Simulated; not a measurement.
# BSiH2 (doublet): from Hartree-Fock to the top rungs at distance Si1–H4 = 1.210 Å, cc-pVDZ, part 2 of 2

Gaussian basis; cc-pVDZ, core rule «outside noble gas», up to 6 orbitals frozen. The steps go on from the part before.

**11. CASSCF and MRCISD+Q, 9 electrons in 10 orbitals**

File in.yaml:

```yaml
crystal:
  periodic: [false, false, false]
  atoms:
    - {symbol: Si, position_ang: [-0.081207, 0.005762, 0.496223]}
    - {symbol: B, position_ang: [0.092267, 0.005761, -1.449921]}
    - {symbol: H, position_ang: [0.713568, -1.201076, 0.901641]}
    - {symbol: H, position_ang: [0.559558, 0.978740, 0.823078]}
basis:
  gaussian: {orbitals: cc-pVDZ}
magnetization: {spin_polarized: false, initial_magnetization: 1}
correlation: {method: fic_mrcisd_q, electrons: outside_noble_gas, active_space: {window: {electrons: 9, orbitals: 10}, shells: [{species: B, l: s, shell: 2}, {species: B, l: p, shell: 2}, {species: H, l: s, shell: 1}, {species: Si, l: s, shell: 3}, {species: Si, l: p, shell: 3}]}}
```

Launch:

```
> dft run in.yaml --threads 1 --pin off --events-out ev --progress --plain --max-ram 2393MiB
```

Standard output (excerpt; [...] marks lines left out):

```text
Functional definition: HF
  name "HF"
  cite "Fock, Z. Phys. 61, 126 (1930) doi:10.1007/BF01340294"
  parent pbe
[...]
803 factors; integrals over basis functions are off by at most 2.2e-7 eV
[...]
mean field -8559.42619800 eV, -314.5531109890 hartree, gradient 1.9e-6 eV, S^2 0.750000; 4 other end points of the search recorded, 0 dependent functions left out
reference -8559.42619800 eV, -314.5531109890 hartree; 11, 10 occupied and 31, 32 virtual orbitals, 803 factors
state -8562.01093041 eV, -314.6480981532 hartree
contracted CI cycle   1: correlation 0.00000000 eV, 0.0000000000 hartree, residual 1.24e1 eV
contracted CI cycle   2: correlation -2.72710242 eV, -0.1002191656 hartree, residual 2.69e0 eV
contracted CI cycle   3: correlation -2.84810718 eV, -0.1046660084 hartree, residual 5.52e-1 eV
contracted CI cycle   4: correlation -2.85347531 eV, -0.1048632836 hartree, residual 1.35e-1 eV
contracted CI cycle   5: correlation -2.85378284 eV, -0.1048745852 hartree, residual 3.20e-2 eV
contracted CI cycle   6: correlation -2.85380053 eV, -0.1048752353 hartree, residual 7.85e-3 eV
contracted CI cycle   7: correlation -2.85380155 eV, -0.1048752725 hartree, residual 1.88e-3 eV
contracted CI cycle   8: correlation -2.85380161 eV, -0.1048752747 hartree, residual 4.51e-4 eV
state -8562.01093041 eV, -314.6480981532 hartree; corrected -8565.04149038 eV, -314.7594691778 hartree
Total energy: -8565.04149038 eV, -314.7594691778 hartree
Checks for a lower state left out: starts, orbital_swaps
```

It took 17 s on 1 thread of Arm Neoverse V1, shared host; peak memory 0.81 GiB.

From the report: 52,920 determinants; active occupations 1.99, 1.97, 1.95, 1.83, 1.01, 0.16, 0.04, 0.02, 0.02, 0.01.

**12. CASSCF and NEVPT2, 9 electrons in 10 orbitals**

File in.yaml:

```yaml
crystal:
  periodic: [false, false, false]
  atoms:
    - {symbol: Si, position_ang: [-0.081207, 0.005762, 0.496223]}
    - {symbol: B, position_ang: [0.092267, 0.005761, -1.449921]}
    - {symbol: H, position_ang: [0.713568, -1.201076, 0.901641]}
    - {symbol: H, position_ang: [0.559558, 0.978740, 0.823078]}
basis:
  gaussian: {orbitals: cc-pVDZ}
magnetization: {spin_polarized: false, initial_magnetization: 1}
correlation: {method: sc_nevpt2, electrons: outside_noble_gas, active_space: {window: {electrons: 9, orbitals: 10}, shells: [{species: B, l: s, shell: 2}, {species: B, l: p, shell: 2}, {species: H, l: s, shell: 1}, {species: Si, l: s, shell: 3}, {species: Si, l: p, shell: 3}]}}
```

The command is unchanged.

Standard output:

```text
Functional definition: HF
  name "HF"
  cite "Fock, Z. Phys. 61, 126 (1930) doi:10.1007/BF01340294"
  parent pbe
  exchange = exact_x
  correlation = 0
803 factors; integrals over basis functions are off by at most 2.2e-7 eV
mean field evaluation 1: about -8558.1335 eV, gradient 1.1e1 eV
mean field evaluation 2: about -8558.1609 eV, gradient 1.1e1 eV
mean field evaluation 4: about -8559.2675 eV, gradient 1.9e0 eV
mean field evaluation 8: about -8559.3810 eV, gradient 6.9e-1 eV
mean field evaluation 16: about -8559.4262 eV, gradient 3.8e-5 eV
mean field evaluation 32: about -8559.2111 eV, gradient 1.8e-3 eV
mean field -8559.42619800 eV, -314.5531109890 hartree, gradient 1.9e-6 eV, S^2 0.750000; 4 other end points of the search recorded, 0 dependent functions left out
reference -8559.42619800 eV, -314.5531109890 hartree; 11, 10 occupied and 31, 32 virtual orbitals, 803 factors
state -8562.01093041 eV, -314.6480981532 hartree
state -8562.01093041 eV, -314.6480981532 hartree; corrected -8564.23080468 eV, -314.7296770279 hartree
Total energy: -8564.23080468 eV, -314.7296770279 hartree
Checks for a lower state left out: starts, orbital_swaps
```

It took 10 s on 1 thread of Arm Neoverse V1, shared host.

From the report: 52,920 determinants; active occupations 1.99, 1.97, 1.95, 1.83, 1.01, 0.16, 0.04, 0.02, 0.02, 0.01.

**13. How many determinants matter**

Natural occupations of the CASSCF valence state about the gap (report; correlated orbitals 1 to 10): 1.987, 1.969, 1.953, 1.833, 1.006, 0.158, 0.036, 0.024, 0.021, 0.014. The count of effectively unpaired electrons, Σ n²(2 − n)², is 1.20; a single determinant of this spin has 1.

**14. All levels against the top one**

The yardstick is RCCSDT(Q), where the cluster series has nearly closed. Rows without a time come out of other runs: HF, MP2 and CCSD of CCSD(T), CCSDT of CCSDT(Q), CASSCF and MRCISD of the multireference runs.

Differences are taken before rounding.

| method | energy from the lowest RHF (kJ/mol) | from RCCSDT(Q) (kJ/mol) | time |
| --- | --- | --- | --- |
| RHF | 0.0 | +547.1 |  |
| UHF | -49.3 | +497.8 | 1.1 s |
| RMP2 | -412.3 | +134.8 |  |
| UMP2 | -382.8 | +164.3 |  |
| CISD | -474.0 | +73.1 | 1.4 s |
| RCCSD | -516.8 | +30.3 |  |
| UCCSD | -515.0 | +32.1 |  |
| RCCSD(T) | -540.8 | +6.3 | 3.9 s |
| UCCSD(T) | -536.0 | +11.1 | 6.5 s |
| BCCD(T) | -540.4 | +6.8 | 4.5 s |
| RCCSDT | -545.5 | +1.6 |  |
| UCCSDT | -545.4 | +1.7 |  |
| RCCSDT(Q) | -547.1 | 0 | 30 s |
| UCCSDT(Q) | -547.6 | -0.4 | 32 s |
| CASSCF pair | -91.0 | +456.1 |  |
| NEVPT2 pair | -429.3 | +117.8 | 0.75 s |
| MRCISD pair | -495.8 | +51.3 |  |
| MRCISD+Q pair | -537.7 | +9.4 | 1 s |
| CASSCF valence | -249.4 | +297.7 |  |
| NEVPT2 valence | -463.6 | +83.5 | 10 s |
| MRCISD valence | -524.7 | +22.4 |  |
| MRCISD+Q valence | -541.8 | +5.3 | 17 s |

Among the levels timed on like hardware and quicker than the yardstick, those that no quicker one beats, quickest first: NEVPT2 pair (0.75 s, +117.8 kJ/mol); MRCISD+Q pair (1 s, +9.4 kJ/mol); RCCSD(T) (3.9 s, +6.3 kJ/mol); MRCISD+Q valence (17 s, +5.3 kJ/mol).

**15. What came out**

The summary covers parts 1 to 2.

| quantity | value |
| --- | --- |
| RCCSDT(Q) below the RHF energy | -5.6704 eV |
| RMP2 from RCCSDT(Q) | +134.8 kJ/mol |
| UMP2 from RCCSDT(Q) | +164.3 kJ/mol |
| RCCSD from RCCSDT(Q) | +30.3 kJ/mol |
| RCCSD(T) from RCCSDT(Q) | +6.3 kJ/mol |
| UCCSD(T) from RCCSDT(Q) | +11.1 kJ/mol |
| UCCSDT(Q) from RCCSDT(Q) | -0.4 kJ/mol |
| NEVPT2 pair from RCCSDT(Q) | +117.8 kJ/mol |
| MRCISD+Q pair from RCCSDT(Q) | +9.4 kJ/mol |
| NEVPT2 valence from RCCSDT(Q) | +83.5 kJ/mol |
| levels within 1 kcal/mol (43 meV) | RCCSDT, UCCSDT, UCCSDT(Q) |
| T1 diagnostic | 0.044 |
| effectively unpaired electrons | 1.20 |

**Reading.** RCCSD(T) misses by +6.3 kJ/mol, 1.1 % of the correlation energy. CCSD(T) misses by +6.3 kJ/mol on the restricted determinant and by +11.1 kJ/mol on the unrestricted one; the two need not hold the same state or core. The occupations show some static correlation. Of the multireference levels listed MRCISD+Q valence comes nearest in total energy (+5.3 kJ/mol), which doesn't show that its space is the better one. These misses are within one basis, not against nature; the frozen cores of restricted and unrestricted runs differ, which can shift their rows.

MRCISD+Q valence reaches 5.3 kJ/mol from the reference in 17 s, where RCCSDT(Q) took 30 s; the quickest level in the cost chart, NEVPT2 pair, takes 0.75 s and misses by 117.8 kJ/mol.
